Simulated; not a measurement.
MgS (rock salt, Fm-3m), the unnamed program at the PBEsol level (PAW), all energies at zero smearing, with the estimated change up to a 700 eV cutoff added, with one set of potentials and settings (totals compare only within such a set). Cell of 2 atoms (1 Mg, 1 S): -2799.920 eV.

| element | reference phase | E (eV/atom) |
|---|---|---|
| Mg | P6_3/mmc, 2 atoms in the cell | -1912.0525 |
| S | Fddd, 32 atoms in the cell | -884.8925 |

Formation energy per atom, worked out: (-2799.920 − 1×(-1912.0525) − 1×(-884.8925))/2 = -1.487 eV/atom (-143 kJ per mol of atoms), at 0 K, without zero-point energy or fitted corrections.

Measured, for comparison: ΔH_f (eV/atom) -1.79 [room temperature; 298 K; as given in Yubo Zhang, Daniil A. Kitchaev, Julia Yang et al., npj Computational Materials (2018), doi:10.1038/s41524-018-0065-z] against -1.49. The calculation is for a static lattice.

Symmetry was held in the PBEsol relaxation. The references are the lowest solids computed at this level, not always the standard phases.

Potentials: the earlier of the program's two PAW sets. The files were generated under PBE; for other functionals the program regenerates the frozen cores, and for LDA and PBEsol the local potential too.
